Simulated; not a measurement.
Problem. Pb (fcc (Cu type), space group No. 225) is relaxed with DFT-PBE with PAW potentials. What lattice parameters of the conventional cell result?

Solution. a = 5.041 Å.

Measured, for comparison: a (Å) 4.902 [static lattice; 0 K; as given in Gábor I. Csonka, John P. Perdew, Adrienn Ruzsinszky et al., Physical Review B (2009), arXiv:0903.4037] against 5.041. The calculation is for a static lattice.

Space group Fm-3m (fcc (Cu type)). Symmetry was held in the PBE relaxation. Spin–orbit coupling is left out wherever it is not named.

Potentials: the later of the program's two PAW sets.
